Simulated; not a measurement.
# C₆H₅F: one molecule under many settings, part 2 of 2

Gaussian basis; the settings change from run to run.

### Step 6. B2PLYP/cc-pVDZ

Options: charge -1, multiplicity 2, relativity set to scalar, high accuracy.

in.yaml reads:

```yaml
crystal:
  periodic: [false, false, false]
  atoms:
    - {symbol: F, position_ang: [0.379794, -2.656512, -0.046091]}
    - {symbol: C, position_ang: [0.193055, -1.330265, -0.021625]}
    - {symbol: C, position_ang: [-0.739210, -0.804417, 0.851275]}
    - {symbol: C, position_ang: [-0.926042, 0.569741, 0.869950]}
    - {symbol: C, position_ang: [-0.190158, 1.391576, 0.028618]}
    - {symbol: C, position_ang: [0.739674, 0.835790, -0.838156]}
    - {symbol: C, position_ang: [0.939493, -0.536293, -0.870170]}
    - {symbol: H, position_ang: [-1.301042, -1.466832, 1.497955]}
    - {symbol: H, position_ang: [-1.653681, 0.998749, 1.549002]}
    - {symbol: H, position_ang: [-0.341139, 2.464052, 0.048430]}
    - {symbol: H, position_ang: [1.317189, 1.473255, -1.497496]}
    - {symbol: H, position_ang: [1.659069, -0.994044, -1.537494]}
basis:
  gaussian: {orbitals: cc-pVDZ}
total_charge: -1
magnetization: {spin_polarized: true, initial_magnetization: 1}
hamiltonian: {xc: {name: B2PLYP}, pseudopotentials: {relativity: scalar}}
accuracy: high
```

The run is started by

```console
$ dft run in.yaml --threads 4 --pin off --events-out ev --progress --plain --max-ram 10444MiB
```

The log of the run, cut to the lines that bear on the results:

```text
Functional definition: B2PLYP
  name "B2PLYP"
  cite "Grimme, J. Chem. Phys. 124, 034108 (2006) doi:10.1063/1.2148954"
  cite "Becke, Phys. Rev. A 38, 3098 (1988) doi:10.1103/PhysRevA.38.3098"
  cite "Lee, Yang & Parr, Phys. Rev. B 37, 785 (1988) doi:10.1103/PhysRevB.37.785"
[...]
2932 factors; integrals over basis functions are off by at most 3.3e-9 eV
[...]
mean field -9005.62503031 eV, -330.9506156319 hartree, gradient 3.2e-8 eV, S^2 0.779002; 2 other end points of the search recorded, 0 dependent functions left out
7 core orbitals not correlated: weight in the atoms' cores, before any rotation towards them, 1.000 or more for the frozen orbitals, at most 0.000 for the correlated occupied ones
reference -9005.62505865 eV, -330.9506166734 hartree; 19, 18 occupied and 97, 98 virtual orbitals, 2932 factors
second order -32.18558131 eV of doubles, -0.00000000 eV of singles
Total energy: -9014.31516560 eV, -331.2699722137 hartree
Relativity: scalar
```

Wall time 16 s (4 threads of Intel Xeon, shared host); peak memory 0.84 GiB.

⟨S²⟩ 0.779.

### Step 7. revPBE/def2-SVP

Set apart from the defaults: D4 dispersion, high accuracy.

in.yaml: that of step 6 with these lines changed.

```diff
@@ -16,6 +16,5 @@
 basis:
-  gaussian: {orbitals: cc-pVDZ}
-total_charge: -1
-magnetization: {spin_polarized: true, initial_magnetization: 1}
-hamiltonian: {xc: {name: B2PLYP}, pseudopotentials: {relativity: scalar}}
+  gaussian: {orbitals: def2-SVP}
+hamiltonian: {xc: {name: revPBE}, dispersion: d4}
 accuracy: high
+output: {forces: true}
```

Same command.

The log of the run, cut to the lines that bear on the results:

```text
Functional definition: revPBE
  name "revPBE"
  cite "Zhang & Yang, Phys. Rev. Lett. 80, 890 (1998) doi:10.1103/PhysRevLett.80.890"
  cite "Perdew, Burke & Ernzerhof, Phys. Rev. Lett. 77, 3865 (1996) doi:10.1103/PhysRevLett.77.3865"
[...]
3019 factors; integrals over basis functions are off by at most 9.1e-9 eV
[...]
mean field -9010.96922383 eV, -331.1470111215 hartree, gradient 9.6e-8 eV, S^2 0.000000; 0 other end points of the search recorded, 0 dependent functions left out
[...]
reference -9010.96922813 eV, -331.1470112794 hartree; 25, 25 occupied and 98, 98 virtual orbitals, 3019 factors
Total energy: -9012.00093951 eV, -331.1849259735 hartree
Atom 0 at     0.379794    -2.656512    -0.046091 Å, force     0.096466    -0.685137    -0.012653 eV/Å
Atom 1 at     0.193055    -1.330265    -0.021625 Å, force     0.083826    -0.595458    -0.010998 eV/Å
Atom 2 at    -0.739210    -0.804417     0.851275 Å, force    -0.291653    -0.079044     0.303012 eV/Å
Atom 3 at    -0.926042     0.569741     0.869950 Å, force    -0.276264     0.141251     0.260664 eV/Å
Atom 4 at    -0.190158     1.391576     0.028618 Å, force    -0.059072     0.419660     0.007661 eV/Å
Atom 5 at     0.739674     0.835790    -0.838156 Å, force     0.225239     0.221347    -0.253795 eV/Å
Atom 6 at     0.939493    -0.536293    -0.870170 Å, force     0.300651     0.015501    -0.304170 eV/Å
Atom 7 at    -1.301042    -1.466832     1.497955 Å, force    -0.292631    -0.367703     0.339591 eV/Å
Atom 8 at    -1.653681     0.998749     1.549002 Å, force    -0.404278     0.240425     0.376950 eV/Å
Atom 9 at    -0.341139     2.464052     0.048430 Å, force    -0.083508     0.593046     0.010931 eV/Å
Atom 10 at     1.317189     1.473255    -1.497496 Å, force     0.320279     0.356195    -0.365997 eV/Å
Atom 11 at     1.659069    -0.994044    -1.537494 Å, force     0.380946    -0.260083    -0.351196 eV/Å
Dipole moment:    -0.033528     0.238197     0.004404 e Å
```

Run time: 5.5 s. Hardware: 4 threads of Intel Xeon, shared host; peak memory 0.45 GiB.

Largest force 0.692 eV/Å, dipole 1.16 D.

### Step 8. B3LYP/ANO-RCC-VTZP

Set apart from the defaults: a grid of angular degree 47, D3(BJ) with three-body dispersion.

in.yaml: that of step 7 with these lines changed.

```diff
@@ -16,5 +16,4 @@
 basis:
-  gaussian: {orbitals: def2-SVP}
-hamiltonian: {xc: {name: revPBE}, dispersion: d4}
-accuracy: high
+  gaussian: {orbitals: ANO-RCC-VTZP, final_grid: {core_spheres: 20, valence_spheres: 16, degree: 47}}
+hamiltonian: {xc: {name: B3LYP}, dispersion: d3bjatm}
 output: {forces: true}
```

The command is unchanged.

The log of the run, cut to the lines that bear on the results:

```text
Functional definition: B3LYP
  name "B3LYP"
  cite "Stephens, Devlin, Chabalowski & Frisch, J. Phys. Chem. 98, 11623 (1994) doi:10.1021/j100096a001"
  cite "Becke, Phys. Rev. A 38, 3098 (1988) doi:10.1103/PhysRevA.38.3098"
  cite "Lee, Yang & Parr, Phys. Rev. B 37, 785 (1988) doi:10.1103/PhysRevB.37.785"
  cite "Vosko, Wilk & Nusair, Can. J. Phys. 58, 1200 (1980) doi:10.1139/p80-159"
[...]
1750 factors; their error is unknown
[...]
mean field -9029.07299904 eV, -331.8123125893 hartree, gradient 1.6e-5 eV, S^2 0.000000; 0 other end points of the search recorded, 0 dependent functions left out
[...]
reference -9029.07331164 eV, -331.8123240772 hartree; 25, 25 occupied and 255, 255 virtual orbitals, 1750 factors
Total energy: -9029.59828412 eV, -331.8316164599 hartree
Relativity: scalar
Atom 0 at     0.379794    -2.656512    -0.046091 Å, force     0.064709    -0.459594    -0.008492 eV/Å
[...]
Atom 2 at    -0.739210    -0.804417     0.851275 Å, force    -0.107219    -0.146703     0.125853 eV/Å
Atom 3 at    -0.926042     0.569741     0.869950 Å, force    -0.167050     0.102016     0.155691 eV/Å
Atom 4 at    -0.190158     1.391576     0.028618 Å, force    -0.032021     0.227514     0.004122 eV/Å
Atom 5 at     0.739674     0.835790    -0.838156 Å, force     0.131668     0.149714    -0.150853 eV/Å
Atom 6 at     0.939493    -0.536293    -0.870170 Å, force     0.142989    -0.106793    -0.130488 eV/Å
Atom 7 at    -1.301042    -1.466832     1.497955 Å, force     0.050003     0.063727    -0.058169 eV/Å
Atom 8 at    -1.653681     0.998749     1.549002 Å, force     0.068261    -0.038425    -0.064007 eV/Å
Atom 9 at    -0.341139     2.464052     0.048430 Å, force     0.013853    -0.098549    -0.001844 eV/Å
Atom 10 at     1.317189     1.473255    -1.497496 Å, force    -0.054704    -0.058023     0.062153 eV/Å
Atom 11 at     1.659069    -0.994044    -1.537494 Å, force    -0.065448     0.045323     0.060142 eV/Å
Dipole moment:    -0.043783     0.311034     0.005750 e Å
```

It took 16 s on 4 threads of Intel Xeon, shared host; peak memory 1.3 GiB.

Largest force 0.464 eV/Å, dipole 1.51 D.

### Step 9. wB97/pcseg-2

Set apart from the defaults: atoms shaken by 0.15 Å, relativity set to none.

in.yaml reads:

```yaml
crystal:
  periodic: [false, false, false]
  atoms:
    - {symbol: F, position_ang: [0.629996, -2.567586, -0.017872]}
    - {symbol: C, position_ang: [0.116733, -1.413213, -0.113160]}
    - {symbol: C, position_ang: [-0.577255, -0.670900, 0.889259]}
    - {symbol: C, position_ang: [-0.959896, 0.792285, 0.946173]}
    - {symbol: C, position_ang: [-0.283736, 1.328823, 0.308944]}
    - {symbol: C, position_ang: [0.620327, 1.267840, -0.915280]}
    - {symbol: C, position_ang: [0.820403, -0.674367, -0.955552]}
    - {symbol: H, position_ang: [-1.282646, -1.596598, 1.492157]}
    - {symbol: H, position_ang: [-1.502564, 0.875101, 1.662409]}
    - {symbol: H, position_ang: [-0.493899, 2.369142, 0.034982]}
    - {symbol: H, position_ang: [1.328359, 1.578708, -1.471157]}
    - {symbol: H, position_ang: [1.649564, -0.990653, -1.583543]}
basis:
  gaussian: {orbitals: pcseg-2}
hamiltonian: {xc: {name: wB97}, pseudopotentials: {relativity: none}}
```

The command is unchanged.

The log of the run, cut to the lines that bear on the results:

```text
Functional definition: wB97
  name "wB97"
  cite "Chai & Head-Gordon, J. Chem. Phys. 128, 084106 (2008) doi:10.1063/1.2834918"
  cite "Becke, J. Chem. Phys. 107, 8554 (1997) doi:10.1063/1.475007"
[...]
  # The coefficients of nought are those of the uniform gas.
[...]
      + integral(e_c_pw_opposite_spin*poly(b97_u_opposite, 1, cos1, cos2, cos3, cos4))
1375 factors; their error is unknown
444 factors; integrals over basis functions are off by at most 2.2e-5 eV
[...]
mean field -9008.37946872 eV, -331.0518393765 hartree, gradient 4.7e-5 eV, S^2 0.000000; 0 other end points of the search recorded, 0 dependent functions left out
reference -9008.37945623 eV, -331.0518389174 hartree; 25, 25 occupied and 255, 255 virtual orbitals, 1375 factors
Total energy: -9008.37945623 eV, -331.0518389174 hartree
```

Wall time 7 s (4 threads of Intel Xeon, shared host); peak memory 0.61 GiB.

### Step 10. B3LYP/STO-3G

Set apart from the defaults: charge +1, multiplicity 2, D3(BJ) dispersion, high accuracy.

in.yaml reads:

```yaml
crystal:
  periodic: [false, false, false]
  atoms:
    - {symbol: F, position_ang: [0.379794, -2.656512, -0.046091]}
    - {symbol: C, position_ang: [0.193055, -1.330265, -0.021625]}
    - {symbol: C, position_ang: [-0.739210, -0.804417, 0.851275]}
    - {symbol: C, position_ang: [-0.926042, 0.569741, 0.869950]}
    - {symbol: C, position_ang: [-0.190158, 1.391576, 0.028618]}
    - {symbol: C, position_ang: [0.739674, 0.835790, -0.838156]}
    - {symbol: C, position_ang: [0.939493, -0.536293, -0.870170]}
    - {symbol: H, position_ang: [-1.301042, -1.466832, 1.497955]}
    - {symbol: H, position_ang: [-1.653681, 0.998749, 1.549002]}
    - {symbol: H, position_ang: [-0.341139, 2.464052, 0.048430]}
    - {symbol: H, position_ang: [1.317189, 1.473255, -1.497496]}
    - {symbol: H, position_ang: [1.659069, -0.994044, -1.537494]}
basis:
  gaussian: {orbitals: STO-3G}
total_charge: 1
magnetization: {spin_polarized: true, initial_magnetization: 1}
hamiltonian: {xc: {name: B3LYP}, dispersion: d3bj}
accuracy: high
```

Same command.

The log of the run, cut to the lines that bear on the results:

```text
Functional definition: B3LYP
  name "B3LYP"
  cite "Stephens, Devlin, Chabalowski & Frisch, J. Phys. Chem. 98, 11623 (1994) doi:10.1021/j100096a001"
  cite "Becke, Phys. Rev. A 38, 3098 (1988) doi:10.1103/PhysRevA.38.3098"
  cite "Lee, Yang & Parr, Phys. Rev. B 37, 785 (1988) doi:10.1103/PhysRevB.37.785"
  cite "Vosko, Wilk & Nusair, Can. J. Phys. 58, 1200 (1980) doi:10.1139/p80-159"
[...]
886 factors; integrals over basis functions are off by at most 2.8e-8 eV
[...]
mean field -8895.85464838 eV, -326.9166285011 hartree, gradient 6.6e-8 eV, S^2 0.762941; 2 other end points of the search recorded, 0 dependent functions left out
reference -8895.85468486 eV, -326.9166298419 hartree; 25, 24 occupied and 15, 16 virtual orbitals, 886 factors
Total energy: -8896.37992603 eV, -326.9359320987 hartree
```

It took 3 s on 4 threads of Intel Xeon, shared host; peak memory 0.25 GiB.

⟨S²⟩ 0.763.

### Step 11. The runs in one table

```tsv
level	charge	multiplicity	geometry	functions	energy (eV)	time
wPBEh/def2-TZVPD	1	2	relaxed, point charge	307	-9000.985	36 s
wB97M-V/pcseg-2	0	1	relaxed	280	-9020.192	8.6 s
B2GP-PLYP/aug-cc-pVTZ	0	3	shaken	437	-9006.252	2.1 min
PBE0/def2-SVPD	0	1	relaxed	183	-9004.194	13 s
B2PLYP/cc-pVDZ	-1	2	relaxed	123	-9014.315	16 s
revPBE/def2-SVP	0	1	relaxed	123	-9012.001	5.5 s
B3LYP/ANO-RCC-VTZP	0	1	relaxed	280	-9029.598	16 s
wB97/pcseg-2	0	1	shaken	280	-9008.379	7 s
B3LYP/STO-3G	1	2	relaxed	40	-8896.380	3 s
```

### Step 12. Results

What follows sums up all 2 parts.

| quantity | value |
| --- | --- |
| runs | 9 |
| quickest | B3LYP/STO-3G, 3 s |
| slowest | B2GP-PLYP/aug-cc-pVTZ, 2.1 min |
| spread of total energies, same state and geometry | 25.4 eV |
| dipole, same state and geometry | 1.16 to 1.54 D |

In words: B2GP-PLYP/aug-cc-pVTZ took 43 times as long as B3LYP/STO-3G. The jobs differ in tasks and options as well as level. The totals spread over 25 eV; they can't be compared across methods or bases. At the PBE0-D4/def2-TZVP geometry and in the same state, runs without warnings or point charges leave forces up to 0.69 eV/Å (revPBE/def2-SVP). At that geometry and state the dipole changes by 33 % between the lowest and highest value.
